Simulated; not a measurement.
# CHAlO+ (doublet): from Hartree-Fock to the top rungs, def2-QZVPP

Aim: climb from Hartree-Fock through coupled cluster for CHAlO+ (doublet) at one geometry and basis, and see what each rung misses.

The runs use an electronic-structure code, Gaussian basis; def2-QZVPP, core rule «outside noble gas», up to 7 orbitals frozen.

To be run: UHF; ROHF; CCSD(T) on UHF.

2 further runs of the same task are left out: 2 set aside as unsound or not needed. Runs told in other sessions of the task aren't counted.

### Step 1. What is computed

The geometry is a PBE0/def2-TZVP stationary point (not a proven minimum) of the parent state, kept for this charge and spin.

4 atoms, charge 1, spin multiplicity 2.

Atoms are counted from 1 here; the program's logs count them from 0.

Bond lengths: Al1–C2 2.203 Å, Al1–H4 1.641 Å, C2–O3 1.130 Å. Angles: C2–Al1–H4 84.1°, Al1–C2–O3 160.0°.

In the tables R marks a restricted open-shell determinant and U an unrestricted one; energies count from the table's Hartree-Fock row.

### Step 2. UHF

in.yaml

```yaml
crystal:
  periodic: [false, false, false]
  atoms:
    - {symbol: Al, position_ang: [0.000000, -0.113080, 1.406118]}
    - {symbol: C, position_ang: [0.000000, 0.189159, -0.775794]}
    - {symbol: O, position_ang: [0.000000, -0.047504, -1.881062]}
    - {symbol: H, position_ang: [0.000000, 1.527034, 1.462841]}
basis:
  gaussian: {orbitals: "def2-QZVPP.json"}
total_charge: 1
magnetization: {spin_polarized: true, initial_magnetization: 1}
hamiltonian: {xc: hf}
output: {orbitals: {seedname: orbitals}}
```

On the command line:

```bash
> dft run in.yaml --threads 1 --pin off --events-out ev --progress --plain --max-ram 2393MiB
```

Log:

```text
Functional definition: HF
  name "HF"
  cite "Fock, Z. Phys. 61, 126 (1930) doi:10.1007/BF01340294"
  parent pbe
  exchange = exact_x
  correlation = 0
954 factors; their error is unknown
mean field evaluation 1: about -9649.3488 eV, gradient 4.4e1 eV
mean field evaluation 2: about -9652.5309 eV, gradient 4.3e1 eV
mean field evaluation 4: about -9659.6632 eV, gradient 2.9e0 eV
mean field evaluation 8: about -9659.8575 eV, gradient 2.0e-1 eV
mean field evaluation 16: about -9659.9129 eV, gradient 1.9e-5 eV
mean field evaluation 32: about -9659.4356 eV, gradient 5.8e0 eV
mean field -9659.91287827 eV, -354.9952505525 hartree, gradient 3.9e-5 eV, S^2 0.764325; 1 other end points of the search recorded, 0 dependent functions left out
reference -9659.91287827 eV, -354.9952505525 hartree; 14, 13 occupied and 200, 201 virtual orbitals, 954 factors
Total energy: -9659.91287827 eV, -354.9952505525 hartree
```

Run time: 14 s. Hardware: 1 thread of Arm Neoverse V1, shared host; peak memory 0.49 GiB.

From the report: ⟨S²⟩ of the determinant 0.764 (pure doublet: 0.75).

### Step 3. ROHF

in.yaml, as its differences from that of step 2:

```diff
@@ -10,3 +10,3 @@
 total_charge: 1
-magnetization: {spin_polarized: true, initial_magnetization: 1}
+magnetization: {spin_polarized: false, initial_magnetization: 1}
 hamiltonian: {xc: hf}
```

Launched as before.

Log:

```text
Functional definition: HF
  name "HF"
  cite "Fock, Z. Phys. 61, 126 (1930) doi:10.1007/BF01340294"
  parent pbe
  exchange = exact_x
  correlation = 0
954 factors; their error is unknown
mean field evaluation 1: about -9649.5098 eV, gradient 6.0e1 eV
mean field evaluation 2: about -9651.7708 eV, gradient 6.3e1 eV
mean field evaluation 4: about -9659.7255 eV, gradient 3.1e0 eV
mean field evaluation 8: about -9659.8069 eV, gradient 1.0e-1 eV
mean field evaluation 16: about -9585.7237 eV, gradient 1.2e2 eV
mean field evaluation 32: about -9659.5807 eV, gradient 6.7e0 eV
mean field -9659.86043822 eV, -354.9933234159 hartree, gradient 2.1e-5 eV, S^2 0.750000; 0 other end points of the search recorded, 0 dependent functions left out
reference -9659.86043822 eV, -354.9933234159 hartree; 14, 13 occupied and 200, 201 virtual orbitals, 954 factors
Total energy: -9659.86043822 eV, -354.9933234159 hartree
```

Wall time 6 s (1 thread of Arm Neoverse V1, shared host); peak memory 0.37 GiB.

### Step 4. CCSD(T) on UHF

in.yaml, as its differences from that of step 3:

```diff
@@ -10,4 +10,3 @@
 total_charge: 1
-magnetization: {spin_polarized: false, initial_magnetization: 1}
-hamiltonian: {xc: hf}
-output: {orbitals: {seedname: orbitals}}
+magnetization: {spin_polarized: true, initial_magnetization: 1}
+correlation: {method: ccsd_t, electrons: outside_noble_gas}
```

On the command line:

```bash
> dft run in.yaml --threads 4 --pin off --events-out ev --progress --plain --max-ram 9574MiB
```

Log (excerpt; [...] marks lines left out):

```text
Functional definition: HF
  name "HF"
  cite "Fock, Z. Phys. 61, 126 (1930) doi:10.1007/BF01340294"
  parent pbe
[...]
1304 factors; integrals over basis functions are off by at most 9.7e-4 eV
[...]
mean field -9659.91312664 eV, -354.9952596798 hartree, gradient 8.0e-6 eV, S^2 0.764325; 3 other end points of the search recorded, 0 dependent functions left out
determinant -9659.91312664 eV, -354.9952596798 hartree, with singles and doubles -9672.10119715 eV, -355.4431630096 hartree
determinant -9657.14630035 eV, -354.8935806892 hartree, with singles and doubles -9669.20586615 eV, -355.3367615577 hartree
7 core orbitals not correlated: weight in the atoms' cores, before any rotation towards them, 1.000 or more for the frozen orbitals, at most 0.000 for the correlated occupied ones
reference -9659.91312664 eV, -354.9952596798 hartree; 7, 6 occupied and 200, 201 virtual orbitals, 1304 factors
second order -11.78888991 eV of doubles, -0.00000000 eV of singles
cycle   1  -11.91256505 eV  change    -1.2e0 eV  update   2.6e-2
[...]
cycle  10  -11.96140846 eV  change   -5.5e-6 eV  update   1.6e-5
perturbative correction -0.58734049 eV, -0.0215843648 hartree
Total energy: -9672.46187559 eV, -355.4564176977 hartree
```

It took 39 s on 4 threads of Arm Neoverse V1, shared host; peak memory 4.6 GiB.

From the report: ⟨S²⟩ of the determinant 0.764 (pure doublet: 0.75); correlation -12.5487 eV; T1 0.021; largest double amplitude 0.05.

### Step 5. The ladder

No level here is safe as a reference; UCCSD(T) serves as a yardstick only. Rows without a time are mean-field rows or come out of runs for another level: lower rungs of the coupled-cluster runs, or the Hartree-Fock search.

Differences are taken before rounding.

```
  method  energy from the lowest ROHF (kcal/mol)  from UCCSD(T) (kcal/mol)  time
     ROHF                                   0.00                   +290.60      
     UHF                                  -1.22                   +289.38      
    UMP2                                -273.07                    +17.52      
   UCCSD                                -277.05                    +13.54      
UCCSD(T)                                -290.60                         0  39 s
```

### Step 6. Summary of results

```
                    quantity            value
UCCSD(T) from the ROHF energy      -12.6014 eV
          UMP2 from UCCSD(T)  +17.52 kcal/mol
```
